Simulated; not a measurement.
# AlSiH3 (triplet): one geometry, many settings at distance Al1–H4 along a hydrogen transfer = 1.475 Å

Aim: run AlSiH3 (triplet) at one geometry under a spread of methods and options, and see what each costs and gives.

Program: an electronic-structure code, Gaussian basis. Level of theory: the settings change from run to run. These are calculated values, not measurements.

16 further runs of the same task are left out: 7 for a known fault of the program, 2 for a mislabelled method, 6 that didn't finish, 1 set aside as unsound or not needed.

**1. The system**

The geometry derives from fragments relaxed apart (PBE0/def2-TZVP) and kept rigid, so it is no stationary point. A hydrogen atom is moved between rigid fragments.

5 atoms, charge 0, spin multiplicity 3.

Atoms are counted from 1 here; the program's logs count them from 0.

Bond lengths: Al1–H2 1.586 Å, Al1–H3 1.586 Å, Al1–H4 1.475 Å. Angles: H2–Al1–H3 120.0°, H2–Al1–H4 120.0°, H3–Al1–H4 120.0°.

**2. MP2 on UHF/cc-pVDZ**

Input file in.yaml:

```yaml
crystal:
  periodic: [false, false, false]
  atoms:
    - {symbol: Al, position_ang: [-1.869126, 0.000000, 0.000000]}
    - {symbol: H, position_ang: [-2.662050, 1.373384, 0.000000]}
    - {symbol: H, position_ang: [-2.662050, -1.373384, 0.000000]}
    - {symbol: H, position_ang: [-0.394126, 0.000000, 0.000000]}
    - {symbol: Si, position_ang: [2.000874, 0.000000, 0.000000]}
basis:
  gaussian: {orbitals: cc-pVDZ, point_charges: [{charge: -1.00, position_ang: [5.499, 0.038, -0.906]}]}
magnetization: {spin_polarized: true, initial_magnetization: 2}
correlation: {method: mp2, electrons: valence}
accuracy: high
output: {forces: true}
```

Command:

```console
$ dft run in.yaml --threads 1 --pin off --events-out ev --progress --plain --max-ram 2393MiB
```

Standard output:

```text
Functional definition: HF
  name "HF"
  cite "Fock, Z. Phys. 61, 126 (1930) doi:10.1007/BF01340294"
  parent pbe
  exchange = exact_x
  correlation = 0
1058 factors; integrals over basis functions are off by at most 3.7e-9 eV
mean field evaluation 1: about -14487.2397 eV, gradient 9.3e0 eV
mean field evaluation 2: about -14487.2452 eV, gradient 9.3e0 eV
mean field evaluation 4: about -14489.4822 eV, gradient 2.4e0 eV
mean field evaluation 8: about -14489.8572 eV, gradient 6.7e-3 eV
mean field evaluation 16: about -14489.8571 eV, gradient 1.8e-8 eV
mean field evaluation 32: about -14489.8566 eV, gradient 1.3e-1 eV
mean field -14489.85713502 eV, -532.4924281339 hartree, gradient 1.2e-8 eV, S^2 2.011380; 4 other end points of the search recorded, 0 dependent functions left out
10 core orbitals not correlated: weight in the atoms' cores, before any rotation towards them, 1.000 or more for the frozen orbitals, at most 0.000 for the correlated occupied ones
reference -14489.85713502 eV, -532.4924281339 hartree; 6, 4 occupied and 35, 37 virtual orbitals, 1058 factors
second order -3.40561594 eV of doubles, -0.00000000 eV of singles
the calculation of the forces begins
Total energy: -14493.26275095 eV, -532.6175822112 hartree
Atom 0 at    -1.869126     0.000000     0.000000 Å, force    -1.633747     0.000500    -0.007116 eV/Å
Atom 1 at    -2.662050     1.373384     0.000000 Å, force    -0.068247     0.003154     0.000386 eV/Å
Atom 2 at    -2.662050    -1.373384     0.000000 Å, force    -0.068622    -0.003816     0.000349 eV/Å
Atom 3 at    -0.394126     0.000000     0.000000 Å, force     1.817900    -0.001580     0.052152 eV/Å
Atom 4 at     2.000874     0.000000     0.000000 Å, force     0.264229     0.006391    -0.155263 eV/Å
Dipole moment:     0.227123     0.002790    -0.064909 e Å
```

It took 4.3 s on 1 thread of Intel Xeon Platinum 8488C, shared host.

From the report: ⟨S²⟩ of the determinant 2.011 (pure triplet: 2.00).

**3. CISDT/6-31G**

Input file in.yaml:

```yaml
crystal:
  periodic: [false, false, false]
  atoms:
    - {symbol: Al, position_ang: [-1.869126, 0.000000, 0.000000]}
    - {symbol: H, position_ang: [-2.662050, 1.373384, 0.000000]}
    - {symbol: H, position_ang: [-2.662050, -1.373384, 0.000000]}
    - {symbol: H, position_ang: [-0.394126, 0.000000, 0.000000]}
    - {symbol: Si, position_ang: [2.000874, 0.000000, 0.000000]}
basis:
  gaussian: {orbitals: 6-31G}
magnetization: {spin_polarized: false, initial_magnetization: 2}
correlation: {active_space: {ras: {orbitals: [4, 2, 16], electrons: 10, max_holes: 3, max_particles: 3}, fixed_orbitals: true}}
```

Launched as before.

Standard output:

```text
Functional definition: HF
  name "HF"
  cite "Fock, Z. Phys. 61, 126 (1930) doi:10.1007/BF01340294"
  parent pbe
  exchange = exact_x
  correlation = 0
374 factors; integrals over basis functions are off by at most 1.5e-4 eV
mean field evaluation 1: about -14486.9430 eV, gradient 8.1e0 eV
mean field evaluation 2: about -14486.9460 eV, gradient 8.1e0 eV
mean field evaluation 4: about -14487.7906 eV, gradient 5.4e-1 eV
mean field evaluation 8: about -14487.7960 eV, gradient 1.1e-3 eV
mean field evaluation 16: about -14487.1682 eV, gradient 6.5e-5 eV
mean field evaluation 32: about -14487.1439 eV, gradient 8.4e-7 eV
mean field evaluation 64: about -14487.1682 eV, gradient 6.5e-5 eV
mean field -14487.79603919 eV, -532.4166842594 hartree, gradient 4.0e-6 eV, S^2 2.000000; 11 other end points of the search recorded, 0 dependent functions left out
reference -14487.79603919 eV, -532.4166842594 hartree; 16, 14 occupied and 16, 18 virtual orbitals, 374 factors
state -14490.01950945 eV, -532.4983952842 hartree
Total energy: -14490.01950945 eV, -532.4983952842 hartree
```

Wall time 9 s (1 thread of Intel Xeon Platinum 8488C, shared host).

From the report: 205,128 determinants.

**4. BCCD(T) on ROHF/cc-pVDZ**

in.yaml, as its differences from that of step 3:

```diff
@@ -9,4 +9,5 @@
 basis:
-  gaussian: {orbitals: 6-31G}
+  gaussian: {orbitals: cc-pVDZ}
 magnetization: {spin_polarized: false, initial_magnetization: 2}
-correlation: {active_space: {ras: {orbitals: [4, 2, 16], electrons: 10, max_holes: 3, max_particles: 3}, fixed_orbitals: true}}
+correlation: {method: bccd_t, electrons: valence}
+output: {forces: true}
```

The command is unchanged.

Standard output (excerpt; [...] marks lines left out):

```text
Functional definition: HF
  name "HF"
  cite "Fock, Z. Phys. 61, 126 (1930) doi:10.1007/BF01340294"
  parent pbe
[...]
493 factors; integrals over basis functions are off by at most 1.2e-3 eV
[...]
mean field -14489.46987871 eV, -532.4781967271 hartree, gradient 1.4e-6 eV, S^2 2.000000; 13 other end points of the search recorded, 0 dependent functions left out
[...]
determinant -14489.46987871 eV, -532.4781967271 hartree, with singles and doubles -14494.13400211 eV, -532.6496001008 hartree
determinant -14488.85884686 eV, -532.4557417208 hartree, with singles and doubles -14493.57799110 eV, -532.6291670727 hartree
determinant -14488.83670769 eV, -532.4549281215 hartree, with singles and doubles -14493.55661228 eV, -532.6283814158 hartree
10 core orbitals not correlated: weight in the atoms' cores, before any rotation towards them, 1.000 or more for the frozen orbitals, at most 0.000 for the correlated occupied ones
reference -14489.46987871 eV, -532.4781967271 hartree; 6, 4 occupied and 35, 37 virtual orbitals, 493 factors
second order -3.44710115 eV of doubles, -0.06153156 eV of singles
cycle   1  -4.66558965 eV  change   -1.5e-3 eV  update   2.0e-3
[...]
cycle  12  -4.66367418 eV  change   -7.6e-8 eV  update   2.9e-7
perturbative correction -0.07283984 eV, -0.0026768146 hartree
[...]
Total energy: -14494.20639273 eV, -532.6522604068 hartree
Atom 0 at    -1.869126     0.000000     0.000000 Å, force    -2.051387    -0.000000     0.000000 eV/Å
Atom 1 at    -2.662050     1.373384     0.000000 Å, force     0.054333     0.027271     0.000000 eV/Å
Atom 2 at    -2.662050    -1.373384     0.000000 Å, force     0.054333    -0.027271     0.000000 eV/Å
Atom 3 at    -0.394126     0.000000     0.000000 Å, force     2.184579     0.000000    -0.000000 eV/Å
Atom 4 at     2.000874     0.000000     0.000000 Å, force    -0.241858    -0.000000    -0.000000 eV/Å
Dipole moment:    -0.200731    -0.000000     0.000000 e Å
```

Wall time 11 s (1 thread of Intel Xeon Platinum 8488C, shared host).

From the report: correlation -4.7365 eV; largest double amplitude 0.05.

**5. All runs side by side**

Where basis and cores are those of an earlier UCCSDT(Q)/cc-pVDZ run (-14494.2326 eV), and the state is the same kind, the miss against it is given.

```
                                     level         correlated  functions  energy (eV)  from UCCSDT(Q) (meV)   time
MP2 on UHF/cc-pVDZ (beside a point charge)            valence         51  -14493.2628                        4.3 s
                               CISDT/6-31G  outside noble gas         32  -14490.0195                          9 s
                   BCCD(T) on ROHF/cc-pVDZ            valence         51  -14494.2064                  26.2   11 s
```

**6. Summary of results**

| quantity | value |
| --- | --- |
| runs | 3 |
| quickest | MP2 on UHF/cc-pVDZ (beside a point charge), 4.3 s |
| slowest | BCCD(T) on ROHF/cc-pVDZ, 11 s |

In words: Total energies in different bases, with other cores or another treatment of relativity can't be set against each other. BCCD(T) on ROHF/cc-pVDZ took 3 times as long as MP2 on UHF/cc-pVDZ (beside a point charge); the jobs differ in more than the method.
